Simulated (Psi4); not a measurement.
**TPSSh/cc-pVDZ run of C3H6 (propene)**

What is the vertical ionisation energy of C3H6 (propene) at TPSSh/cc-pVDZ? 

The calculation is run with Psi4 1.11.

2 further runs of the same task are left out: 2 set aside as unsound or not needed. Runs told in other sessions of the task aren't counted.

**Measured values to compare with.**

From NIST CCCBDB, for the gas: dipole moment 0.36 D.

The runs below are set against these values where they give the same quantity.

## 1. Starting point

C3H6 has 9 atoms, charge 0, and is taken as a singlet. SMILES: `C=CC`. Geometry: relaxed at PBE0-D4/def2-TZVP.

Bond lengths: C1–C2 1.325 Å, C2–C3 1.490 Å, C1–H4 1.086 Å, C1–H5 1.084 Å, C2–H6 1.088 Å, C3–H7 1.095 Å, C3–H8 1.095 Å, C3–H9 1.092 Å. Some angles: C1–C2–C3 125.1°, C1–C2–H6 118.7°, C3–C2–H6 116.2°, C2–C1–H4 121.4°, C2–C1–H5 121.6°, C2–C3–H7 111.0°, C2–C3–H8 111.0°, C2–C3–H9 111.5°, H4–C1–H5 117.0°, H7–C3–H8 106.6°.

## 2. The energy at TPSSh/cc-pVDZ

c3h6.xyz reads:

```xyz
9
C3H6
C     -1.129400     0.554100    -0.580200
C      0.157600     0.266300    -0.447400
C      0.744900    -0.543600     0.656400
H     -1.864800     0.202700     0.137400
H     -1.495500     1.149800    -1.408200
H      0.857000     0.641500    -1.192300
H      1.261600    -1.425300     0.264300
H      1.490400     0.033400     1.212800
H     -0.021900    -0.879100     1.357300
```

job.py reads:

```python
import psi4

psi4.set_memory(1600000000)
psi4.set_num_threads(1)
psi4.core.set_output_file('output.dat', False)

with open('c3h6.xyz') as f:
    atoms = ''.join(f.readlines()[2:])
m = psi4.geometry('0 1\n' + atoms + 'symmetry c1\nno_reorient\nno_com')

psi4.set_options({
    'basis': 'cc-pVDZ',
    'puream': True,
    'e_convergence': 1e-09,
    'd_convergence': 1e-08,
    'scf_type': 'pk',
    'dft_radial_points': 99,
    'dft_spherical_points': 590,
})

E, wfn = psi4.energy('tpssh', molecule=m, return_wfn=True)
psi4.oeprop(wfn, 'WIBERG_LOWDIN_INDICES', 'LOWDIN_CHARGES', 'DIPOLE', title='TPSSH')
print('E =', round(E, 9))
```

Launch:

```sh
python job.py
```

output.dat:

```text
[...]
  Running in c1 symmetry.
[...]
  Nuclear repulsion =   70.998120861376321
[...]
  Multiplicity = 1
[...]
  Nalpha       = 12
  Nbeta        = 12
[...]
    Number of basis functions: 72
[...]
   @RKS iter   1:  -117.60525883252757   -2.65991e-01   1.02489e-02 ADIIS/DIIS
[...]
   @RKS iter  11:  -117.92210199879287   -8.52651e-13   1.10385e-09 DIIS
[...]
    Orbital Energies [Eh]
    ---------------------
    Doubly Occupied:
       1A    -10.122318     2A    -10.120671     3A    -10.110672
       4A     -0.765722     5A     -0.664963     6A     -0.533653
       7A     -0.446263     8A     -0.399811     9A     -0.394106
      10A     -0.351403    11A     -0.326277    12A     -0.241050
[...]
  @RKS Final Energy:  -117.92210199879287
   => Energetics <=
    Nuclear Repulsion Energy =             70.9981208613763215
    One-Electron Energy =                -297.3729662285847439
    Two-Electron Energy =                 125.2129978593628152
    DFT Exchange-Correlation Energy =     -16.7602544909472542
    Empirical Dispersion Energy =           0.0000000000000000
    VV10 Nonlocal Energy =                  0.0000000000000000
    Total Energy =                       -117.9221019987928685
[...]
 Multipole Moments:
 ------------------------------------------------------------------------------------
     Multipole            Electronic (a.u.)      Nuclear  (a.u.)        Total (a.u.)
 ------------------------------------------------------------------------------------
 L = 1.  Multiply by 2.5417464519 to convert [e a0] to [Debye]
 Dipole X            :          2.2772604           -2.1440833            0.1331772
 Dipole Y            :         -2.6732462            2.6150030           -0.0582432
 Dipole Z            :          3.5646617           -3.5071427            0.0575190
 Magnitude           :                                                    0.1563229
[...]
```

Standard output:

```text
E = -117.922101999
```

Run time: 60 s. Hardware: 1 thread of Intel Xeon Platinum 8259CL at 2.50GHz (Skylake/Cascade Lake), shared host; peak memory 1.1 GiB.

## 3. The doublet cation: energy and forces at UTPSSh/cc-pVDZ

job.in reads:

```
memory 1.6 GB

molecule {
  1 2
  C     -2.13425669     1.04709725    -1.09641910
  C      0.29782084     0.50323407    -0.84546347
  C      1.40765699    -1.02725512     1.24041623
  H     -3.52396128     0.38304749     0.25964837
  H     -2.82608542     2.17280710    -2.66111233
  H      1.61949529     1.21225931    -2.25312046
  H      2.38407848    -2.69342665     0.49945461
  H      2.81644782     0.06311685     2.29185984
  H     -0.04138500    -1.66125824     2.56492527
  units bohr
  symmetry c1
}

set {
  basis cc-pVDZ
  reference uks
  puream true
  e_convergence 1e-09
  d_convergence 1e-08
  scf_type pk
  dft_radial_points 99
  dft_spherical_points 590
  maxiter 100
}

e, wfn = gradient("tpssh", return_wfn=True)
oeprop(wfn, "MULLIKEN_CHARGES", "DIPOLE", "QUADRUPOLE", title="TPSSH")
```

Launch:

```sh
psi4 job.in job.out -n 1
```

job.out (excerpt; [...] marks lines left out):

```text
[...]
  Running in c1 symmetry.
[...]
  Nuclear repulsion =   70.998120808223661
[...]
  Multiplicity = 2
[...]
  Nalpha       = 12
  Nbeta        = 11
[...]
    Number of basis functions: 72
[...]
   @UKS iter   1:  -117.42106780398217   -8.18004e-02   7.27515e-03 ADIIS/DIIS
[...]
   @UKS iter  12:  -117.56951275957513   -8.92442e-12   7.80080e-09 DIIS
[...]
   @S^2 Observed:                7.526662689E-01
[...]
  @UKS Final Energy:  -117.56951275957513
   => Energetics <=
    Nuclear Repulsion Energy =             70.9981208082236606
    One-Electron Energy =                -290.7360349521878220
    Two-Electron Energy =                 118.6619888061914168
    DFT Exchange-Correlation Energy =     -16.4935874218023812
    Empirical Dispersion Energy =           0.0000000000000000
    VV10 Nonlocal Energy =                  0.0000000000000000
    Total Energy =                       -117.5695127595751330
  UHF NO Occupations:
  HONO-2 :   10  A 1.9997707
  HONO-1 :   11  A 1.9993942
[...]
  -Total Gradient:
     Atom            X                  Y                   Z
    ------   -----------------  -----------------  -----------------
       1        0.091729282738    -0.019102040384     0.007287346913
       2       -0.109328087601     0.033755183757    -0.025598908709
       3        0.032574410236    -0.010475935251     0.008170872508
       4        0.005645598067     0.002236628095    -0.004801119477
       5        0.003093480163    -0.004677866285     0.006461010394
       6       -0.004558548112    -0.002722655047     0.005285157010
       7       -0.010452870815     0.005150634861     0.006937313586
       8       -0.012156517090    -0.005907605820    -0.000239788292
       9        0.003453867775     0.001743904269    -0.003502401942
[...]
 Multipole Moments:
 ------------------------------------------------------------------------------------
[...]
```

Run time: 1.9 min. Hardware: 1 thread of Intel Xeon Platinum 8259CL at 2.50GHz (Skylake/Cascade Lake), shared host; peak memory 1.1 GiB.

## 4. Summary of results

At TPSSh/cc-pVDZ:

| quantity | value |
| --- | --- |
| singlet C3H6: total energy | -117.92210 Eh |
| singlet C3H6: dipole moment | 0.40 D |
| singlet C3H6: HOMO energy | -6.56 eV |
| singlet C3H6: LUMO energy | 0.32 eV |
| singlet C3H6: HOMO–LUMO gap | 6.88 eV |
| doublet cation: total energy | -117.56951 Eh |
| doublet cation: HOMO energy (highest over α and β) | -15.23 eV |
| doublet cation: LUMO energy (lowest over α and β) | -12.56 eV |
| doublet cation: ⟨S²⟩ | 0.753 |
| doublet cation: largest force on an atom | 6.029 eV/Å |
| vertical ionisation energy (to the doublet cation) | 9.594 eV |

In words: Removing an electron at fixed nuclei costs 9.59 eV (221 kcal/mol). −ε(HOMO) before ionisation, 6.56 eV, is 3.04 eV below this ionisation energy. At TPSSh/cc-pVDZ: Experiment gives 0.36 D for the dipole moment (NIST CCCBDB), so the computed value is 0.04 D (10 %) too high. Mulliken charges (doublet cation) run from -0.02 on C2 to +0.22 on C1; they depend strongly on the basis.
